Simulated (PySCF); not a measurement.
# One shape, several levels: SiNH5 (Si(NH2)H3)

We compute a comparison of 3 runs (PBE/STO-3G, MP2/STO-3G, FCI/STO-3G) of SiNH5 (Si(NH2)H3). 

The results are computed with PySCF 2.14.0.

6 further runs of the same task are left out: 6 set aside as unsound or not needed.

### 1 Starting point

SiNH5 has 7 atoms, charge 0, and is taken as a singlet. SMILES: `[H][Si]([H])([H])N`. One bond was lengthened or shortened from a relaxed shape.

Bond lengths: Si1–N2 1.723 Å, N2–H3 1.007 Å, N2–H4 1.208 Å, Si1–H5 1.460 Å, Si1–H6 1.461 Å, Si1–H7 1.472 Å. Angles: Si1–N2–H3 118.6°, Si1–N2–H4 118.6°, N2–Si1–H5 105.0°, N2–Si1–H6 105.1°, N2–Si1–H7 115.3°, H3–N2–H4 109.5°, H5–Si1–H6 113.3°, H5–Si1–H7 109.2°, H6–Si1–H7 109.1°.

### 2 A single-point energy at PBE/STO-3G (run 1)

Contents of run.py:

```python
from pyscf import gto, dft

mol = gto.Mole()
mol.atom = '''
Si     0.321612    -0.044152    -1.486190
N      0.494239     0.289026     1.748171
H      1.660238    -0.857811     2.721814
H     -1.443108     0.580902     2.921233
H      2.945384    -0.067395    -2.341386
H     -1.090448     2.161102    -2.361341
H     -0.950419    -2.353567    -2.375458
'''
mol.max_memory = 1860
mol.basis = 'sto-3g'
mol.charge = 0
mol.verbose = 4
mol.unit = 'bohr'
mol.build()

mf = dft.RKS(mol, xc='pbe')
mf.grids.level = 5
mf.conv_tol = 1e-10
mf.kernel()
if not mf.converged:
    mf = mf.newton().run(mf.mo_coeff, mf.mo_occ)

e_final = mf.e_tot
print('E = %.10f Eh' % e_final)
```

Run with:

```bash
$ OMP_NUM_THREADS=1 python run.py
```

The log of the run:

```text
PySCF version 2.14.0

[INPUT] num. atoms = 7
[INPUT] num. electrons = 26
[INPUT] charge = 0
[INPUT] spin (= nelec alpha-beta = 2S) = 0
[INPUT] symmetry False subgroup None
[INPUT] Mole.unit = bohr
[INPUT] Symbol           X                Y                Z      unit          X                Y                Z       unit  Magmom
[INPUT]  1 Si     0.170189741158  -0.023364232217  -0.786457879097 AA    0.321612000000  -0.044152000000  -1.486190000000 Bohr   0.0
[INPUT]  2 N      0.261540015548   0.152945972563   0.925092253991 AA    0.494239000000   0.289026000000   1.748171000000 Bohr   0.0
[INPUT]  3 H      0.878560114303  -0.453934032476   1.440321941163 AA    1.660238000000  -0.857811000000   2.721814000000 Bohr   0.0
[INPUT]  4 H     -0.763659866496   0.307400100178   1.545849931387 AA   -1.443108000000   0.580902000000   2.921233000000 Bohr   0.0
[INPUT]  5 H      1.558630090208  -0.035663898130  -1.239008113167 AA    2.945384000000  -0.067395000000  -2.341386000000 Bohr   0.0
[INPUT]  6 H     -0.577040231293   1.143605928874  -1.249567844411 AA   -1.090448000000   2.161102000000  -2.361341000000 Bohr   0.0
[INPUT]  7 H     -0.502940075625  -1.245454020773  -1.257038239098 AA   -0.950419000000  -2.353567000000  -2.375458000000 Bohr   0.0

nuclear repulsion = 64.3091571205564
number of shells = 13
number of NR pGTOs = 57
number of NR cGTOs = 19
basis = sto-3g
ecp = {}

******** <class 'pyscf.dft.rks.RKS'> ********
method = RKS
initial guess = minao
damping factor = 0
level_shift factor = 0
DIIS = <class 'pyscf.scf.diis.CDIIS'>
diis_start_cycle = 1
diis_space = 8
diis_damp = 0
SCF conv_tol = 1e-10
SCF conv_tol_grad = None
SCF max_cycles = 50
direct_scf = True
direct_scf_tol = 1e-13
XC library pyscf.dft.libxc version 7.0.0
    S. Lehtola, C. Steigemann, M. J.T. Oliveira, and M. A.L. Marques.,  SoftwareX 7, 1–5 (2018)
XC functionals = pbe
    J. P. Perdew, K. Burke, and M. Ernzerhof.,  Phys. Rev. Lett. 77, 3865 (1996)
    J. P. Perdew, K. Burke, and M. Ernzerhof.,  Phys. Rev. Lett. 78, 1396 (1997)
    J. P. Perdew, K. Burke, and M. Ernzerhof.,  Phys. Rev. Lett. 77, 3865 (1996)
    J. P. Perdew, K. Burke, and M. Ernzerhof.,  Phys. Rev. Lett. 78, 1396 (1997)
radial grids:
    Treutler-Ahlrichs [JCP 102, 346 (1995); DOI:10.1063/1.469408] (M4) radial grids

becke partition: Becke, JCP 88, 2547 (1988); DOI:10.1063/1.454033
pruning grids: <function nwchem_prune>
grids dens level: 5
symmetrized grids: False
atomic radii adjust function: <function treutler_atomic_radii_adjust>
small_rho_cutoff = 0
Set gradient conv threshold to 1e-05
Initial guess from minao.
tot grids = 203368
init E= -342.653992531219
  HOMO = -0.26337707465161  LUMO = 0.108980965482238  gap/eV = 10.13238
cycle= 1 E= -342.806039163061  delta_E= -0.152  |g|= 0.497  |ddm|= 2.85
  HOMO = 0.0865718485121059  LUMO = 0.265952125018878  gap/eV = 4.88119
cycle= 2 E= -342.686385731205  delta_E= 0.12  |g|= 0.807  |ddm|= 1.74
  HOMO = -0.065413067740045  LUMO = 0.197270803290439  gap/eV = 7.14799
cycle= 3 E= -342.886605047139  delta_E= -0.2  |g|= 0.0369  |ddm|= 1.18
  HOMO = -0.0569234116967367  LUMO = 0.20665069925113  gap/eV = 7.17222
cycle= 4 E= -342.887264554508  delta_E= -0.00066  |g|= 0.0126  |ddm|= 0.114
  HOMO = -0.0587367394914168  LUMO = 0.204854107941945  gap/eV = 7.17267
cycle= 5 E= -342.887327920097  delta_E= -6.34e-05  |g|= 0.00186  |ddm|= 0.0235
  HOMO = -0.0588682690143196  LUMO = 0.204495625977098  gap/eV = 7.16650
cycle= 6 E= -342.887329616518  delta_E= -1.7e-06  |g|= 0.000241  |ddm|= 0.00444
  HOMO = -0.0589013561353462  LUMO = 0.204486983424184  gap/eV = 7.16716
cycle= 7 E= -342.887329643343  delta_E= -2.68e-08  |g|= 3.59e-05  |ddm|= 0.000536
  HOMO = -0.0589050157292961  LUMO = 0.204484302787322  gap/eV = 7.16719
cycle= 8 E= -342.887329643909  delta_E= -5.66e-10  |g|= 4.7e-06  |ddm|= 7.76e-05
  HOMO = -0.0589064558464634  LUMO = 0.204482780321203  gap/eV = 7.16719
cycle= 9 E= -342.887329643919  delta_E= -9.66e-12  |g|= 7.01e-07  |ddm|= 1.07e-05
  HOMO = -0.0589067227664851  LUMO = 0.204482769881577  gap/eV = 7.16719
Extra cycle  E= -342.887329643919  delta_E=    0  |g|= 8.61e-07  |ddm|= 2.56e-06
converged SCF energy = -342.887329643919
E = -342.8873296439 Eh
```

Wall time 2.6 s (1 thread of Arm Neoverse V2, shared host); peak memory 0.2 GiB.

### 3 The energy at MP2/STO-3G (run 2)

Contents of input.py:

```python
from pyscf import gto, mp

mol = gto.Mole()
mol.atom = '''
Si     0.170190    -0.023364    -0.786458
N      0.261540     0.152946     0.925092
H      0.878560    -0.453934     1.440322
H     -0.763660     0.307400     1.545850
H      1.558630    -0.035664    -1.239008
H     -0.577040     1.143606    -1.249568
H     -0.502940    -1.245454    -1.257038
'''
mol.spin = 0
mol.verbose = 4
mol.max_memory = 1860
mol.basis = 'sto-3g'
mol.build()

mf = mol.RHF()
mf.conv_tol = 1e-10
mf.kernel()
if not mf.converged:
    mf = mf.newton().run(mf.mo_coeff, mf.mo_occ)

pt = mp.MP2(mf, frozen=6).run()
etot = pt.e_tot
print('E = %.10f Eh' % etot)
```

Run with:

```bash
$ OMP_NUM_THREADS=1 python input.py
```

The log of the run:

```text
PySCF version 2.14.0

[INPUT] num. atoms = 7
[INPUT] num. electrons = 26
[INPUT] charge = 0
[INPUT] spin (= nelec alpha-beta = 2S) = 0
[INPUT] symmetry False subgroup None
[INPUT] Mole.unit = angstrom
[INPUT] Symbol           X                Y                Z      unit          X                Y                Z       unit  Magmom
[INPUT]  1 Si     0.170190000000  -0.023364000000  -0.786458000000 AA    0.321612489140  -0.044151561174  -1.486190228473 Bohr   0.0
[INPUT]  2 N      0.261540000000   0.152946000000   0.925092000000 AA    0.494238970619   0.289026051848   1.748170520026 Bohr   0.0
[INPUT]  3 H      0.878560000000  -0.453934000000   1.440322000000 AA    1.660237783998  -0.857810938628   2.721814111186 Bohr   0.0
[INPUT]  4 H     -0.763660000000   0.307400000000   1.545850000000 AA   -1.443108252285   0.580901810691   2.921233129659 Bohr   0.0
[INPUT]  5 H      1.558630000000  -0.035664000000  -1.239008000000 AA    2.945383829531  -0.067395192506  -2.341385786145 Bohr   0.0
[INPUT]  6 H     -0.577040000000   1.143606000000  -1.249568000000 AA   -1.090447562919   2.161102134409  -2.361341294021 Bohr   0.0
[INPUT]  7 H     -0.502940000000  -1.245454000000  -1.257038000000 AA   -0.950418857089  -2.353566960744  -2.375457548171 Bohr   0.0

nuclear repulsion = 64.3091604299674
number of shells = 13
number of NR pGTOs = 57
number of NR cGTOs = 19
basis = sto-3g
ecp = {}

******** <class 'pyscf.scf.hf.RHF'> ********
method = RHF
initial guess = minao
damping factor = 0
level_shift factor = 0
DIIS = <class 'pyscf.scf.diis.CDIIS'>
diis_start_cycle = 1
diis_space = 8
diis_damp = 0
SCF conv_tol = 1e-10
SCF conv_tol_grad = None
SCF max_cycles = 50
direct_scf = True
direct_scf_tol = 1e-13
Set gradient conv threshold to 1e-05
Initial guess from minao.
init E= -341.801805166771
  HOMO = -0.239011043420479  LUMO = 0.275995117344342  gap/eV = 14.01403
cycle= 1 E= -342.185489124024  delta_E= -0.384  |g|= 0.31  |ddm|=  2.8
  HOMO = -0.203300616569042  LUMO = 0.498424063862253  gap/eV = 19.09490
cycle= 2 E= -342.217757727124  delta_E= -0.0323  |g|= 0.0887  |ddm|= 0.519
  HOMO = -0.293325521216014  LUMO = 0.462400099263041  gap/eV = 20.56434
cycle= 3 E= -342.220608346074  delta_E= -0.00285  |g|= 0.0151  |ddm|= 0.141
  HOMO = -0.292452344456487  LUMO = 0.467002691626632  gap/eV = 20.66582
cycle= 4 E= -342.220773731545  delta_E= -0.000165  |g|= 0.00248  |ddm|= 0.0457
  HOMO = -0.292713320849553  LUMO = 0.466812616275978  gap/eV = 20.66775
cycle= 5 E= -342.220780525786  delta_E= -6.79e-06  |g|= 0.000391  |ddm|= 0.0116
  HOMO = -0.292778202127534  LUMO = 0.466886544861017  gap/eV = 20.67153
cycle= 6 E= -342.220780686339  delta_E= -1.61e-07  |g|= 9.51e-05  |ddm|= 0.00166
  HOMO = -0.292765221770422  LUMO = 0.466874671076076  gap/eV = 20.67085
cycle= 7 E= -342.220780695104  delta_E= -8.77e-09  |g|= 2.23e-05  |ddm|= 0.000329
  HOMO = -0.292767301895285  LUMO = 0.466871970782394  gap/eV = 20.67084
cycle= 8 E= -342.220780695585  delta_E= -4.81e-10  |g|= 3.04e-06  |ddm|= 8.58e-05
  HOMO = -0.292766979389817  LUMO = 0.466872294779569  gap/eV = 20.67084
cycle= 9 E= -342.220780695592  delta_E= -7.28e-12  |g|= 4.89e-07  |ddm|= 1.11e-05
  HOMO = -0.292767035094368  LUMO = 0.466872200063449  gap/eV = 20.67084
Extra cycle  E= -342.220780695592  delta_E= 2.27e-13  |g|= 1.95e-07  |ddm|= 1.14e-06
converged SCF energy = -342.220780695592

******** <class 'pyscf.mp.mp2.RMP2'> ********
nocc = 7, nmo = 13
frozen orbitals 6
E(RMP2) = -342.312314506714  E_corr = -0.091533811122087
E(SCS-RMP2) = -342.323986955113  E_corr = -0.103206259521352
E_corr(same-spin) = -0.00765497749056055
E_corr(oppo-spin) = -0.0838788336315264
E = -342.3123145067 Eh
```

It took 0.6 s on 1 thread of Arm Neoverse V2, shared host; peak memory 0.12 GiB.

### 4 A single-point energy at FCI/STO-3G (run 3)

Contents of input.py:

```python
from pyscf import gto, mcscf

system = gto.Mole()
system.atom = '''
Si     0.321612    -0.044152    -1.486190
N      0.494239     0.289026     1.748171
H      1.660238    -0.857811     2.721814
H     -1.443108     0.580902     2.921233
H      2.945384    -0.067395    -2.341386
H     -1.090448     2.161102    -2.361341
H     -0.950419    -2.353567    -2.375458
'''
system.spin = 0
system.verbose = 4
system.charge = 0
system.unit = 'bohr'
system.max_memory = 1860
system.basis = 'sto-3g'
system.build()

mf = system.RHF()
mf.conv_tol = 1e-10
mf.kernel()
if not mf.converged:
    mf = mf.newton().run(mf.mo_coeff, mf.mo_occ)

cas = mcscf.CASCI(mf, mf.mo_coeff.shape[-1] - 6, (system.nelec[0] - 6, system.nelec[1] - 6))  # full CI above the frozen core
cas.fix_spin_(ss=0.0)
cas.kernel()
e_tot = cas.e_tot
print('E(%s) = %.9f' % ('FCI', e_tot))
```

Run with:

```bash
$ OMP_NUM_THREADS=1 python input.py
```

The log of the run:

```text
PySCF version 2.14.0

[INPUT] num. atoms = 7
[INPUT] num. electrons = 26
[INPUT] charge = 0
[INPUT] spin (= nelec alpha-beta = 2S) = 0
[INPUT] symmetry False subgroup None
[INPUT] Mole.unit = bohr
[INPUT] Symbol           X                Y                Z      unit          X                Y                Z       unit  Magmom
[INPUT]  1 Si     0.170189741158  -0.023364232217  -0.786457879097 AA    0.321612000000  -0.044152000000  -1.486190000000 Bohr   0.0
[INPUT]  2 N      0.261540015548   0.152945972563   0.925092253991 AA    0.494239000000   0.289026000000   1.748171000000 Bohr   0.0
[INPUT]  3 H      0.878560114303  -0.453934032476   1.440321941163 AA    1.660238000000  -0.857811000000   2.721814000000 Bohr   0.0
[INPUT]  4 H     -0.763659866496   0.307400100178   1.545849931387 AA   -1.443108000000   0.580902000000   2.921233000000 Bohr   0.0
[INPUT]  5 H      1.558630090208  -0.035663898130  -1.239008113167 AA    2.945384000000  -0.067395000000  -2.341386000000 Bohr   0.0
[INPUT]  6 H     -0.577040231293   1.143605928874  -1.249567844411 AA   -1.090448000000   2.161102000000  -2.361341000000 Bohr   0.0
[INPUT]  7 H     -0.502940075625  -1.245454020773  -1.257038239098 AA   -0.950419000000  -2.353567000000  -2.375458000000 Bohr   0.0

nuclear repulsion = 64.3091571205564
number of shells = 13
number of NR pGTOs = 57
number of NR cGTOs = 19
basis = sto-3g
ecp = {}

******** <class 'pyscf.scf.hf.RHF'> ********
method = RHF
initial guess = minao
damping factor = 0
level_shift factor = 0
DIIS = <class 'pyscf.scf.diis.CDIIS'>
diis_start_cycle = 1
diis_space = 8
diis_damp = 0
SCF conv_tol = 1e-10
SCF conv_tol_grad = None
SCF max_cycles = 50
direct_scf = True
direct_scf_tol = 1e-13
Set gradient conv threshold to 1e-05
Initial guess from minao.
init E= -341.801805053273
  HOMO = -0.239011079735104  LUMO = 0.275995246489721  gap/eV = 14.01404
cycle= 1 E= -342.185489180148  delta_E= -0.384  |g|= 0.31  |ddm|=  2.8
  HOMO = -0.203300664606653  LUMO = 0.498424133475972  gap/eV = 19.09490
cycle= 2 E= -342.217757774706  delta_E= -0.0323  |g|= 0.0887  |ddm|= 0.519
  HOMO = -0.29332555304335  LUMO = 0.462400169664815  gap/eV = 20.56434
cycle= 3 E= -342.220608391996  delta_E= -0.00285  |g|= 0.0151  |ddm|= 0.141
  HOMO = -0.292452374321527  LUMO = 0.467002753034509  gap/eV = 20.66583
cycle= 4 E= -342.220773777466  delta_E= -0.000165  |g|= 0.00248  |ddm|= 0.0457
  HOMO = -0.292713350978468  LUMO = 0.466812677732976  gap/eV = 20.66776
cycle= 5 E= -342.220780571708  delta_E= -6.79e-06  |g|= 0.000391  |ddm|= 0.0116
  HOMO = -0.292778232238061  LUMO = 0.466886606187258  gap/eV = 20.67153
cycle= 6 E= -342.22078073226  delta_E= -1.61e-07  |g|= 9.51e-05  |ddm|= 0.00166
  HOMO = -0.29276525187886  LUMO = 0.466874732507948  gap/eV = 20.67086
cycle= 7 E= -342.220780741025  delta_E= -8.77e-09  |g|= 2.23e-05  |ddm|= 0.000329
  HOMO = -0.292767332001465  LUMO = 0.466872032202772  gap/eV = 20.67084
cycle= 8 E= -342.220780741505  delta_E= -4.79e-10  |g|= 3.04e-06  |ddm|= 8.58e-05
  HOMO = -0.292767009496361  LUMO = 0.466872356201483  gap/eV = 20.67084
cycle= 9 E= -342.220780741513  delta_E= -8.07e-12  |g|= 4.89e-07  |ddm|= 1.11e-05
  HOMO = -0.292767065200855  LUMO = 0.466872261485261  gap/eV = 20.67084
Extra cycle  E= -342.220780741512  delta_E= 1.02e-12  |g|= 1.95e-07  |ddm|= 1.14e-06
converged SCF energy = -342.220780741512

******** <class 'pyscf.mcscf.casci.CASCI'> ********
CAS (7e+7e, 13o), ncore = 6, nvir = 0
natorb = False
canonicalization = True
sorting_mo_energy = False
******** <class 'pyscf.fci.addons.SpinPenaltyFCISolver'> ********
max. cycles = 200
conv_tol = 1e-08
davidson only = True
linear dependence = 1e-12
level shift = 0.001
max iter space = 12
nroots = 1
pspace_size = 400
spin = None
Density matrix diagonal elements [1.98614178 1.98272086 1.96830611 1.97208067 1.97200317 1.96658096
 1.98298653 0.03730413 0.02949714 0.02976849 0.02388568 0.02685514
 0.02186933]
CASCI converged
CASCI E = -342.348414534572  E(CI) = -38.1671802226626  S^2 = 0.0000000
E(FCI) = -342.348414535
```

Wall time 61 s (1 thread of Arm Neoverse V2, shared host); peak memory 0.71 GiB.

### 5 All runs side by side

| run | level | integration grid | frozen core orbitals | energy (Eh) | dipole moment (D) of the reference | HOMO energy (eV) | LUMO energy (eV) | wall time |
| --- | --- | --- | --- | --- | --- | --- | --- | --- |
| 1 | PBE/STO-3G | 5 | – | -342.887330 | 1.02 | -1.60 | 5.56 | 2.6 s |
| 2 | MP2/STO-3G | – | 6 | -342.312315 | 1.05 | -7.97 | 12.70 | 0.6 s |
| 3 | FCI/STO-3G | – | 6 | -342.348415 | 1.05 | -7.97 | 12.70 | 61 s |

### 6 What came out

```
                                          quantity          value
                               run 3: total energy  -342.34841 Eh
       run 3: dipole moment (Hartree–Fock density)         1.05 D
        run 3: HOMO energy (Hartree–Fock orbitals)       -7.97 eV
        run 3: LUMO energy (Hartree–Fock orbitals)       12.70 eV
      run 3: HOMO–LUMO gap (Hartree–Fock orbitals)       20.67 eV
run 3: correlation energy (6 core orbitals frozen)     -127.6 mEh
```

In words: Against full CI in this basis: MP2 +36.1 mEh. In runs 1, 2, 3 the basis is minimal, so the values are rough. All runs together took 64 s, the longest 61 s.
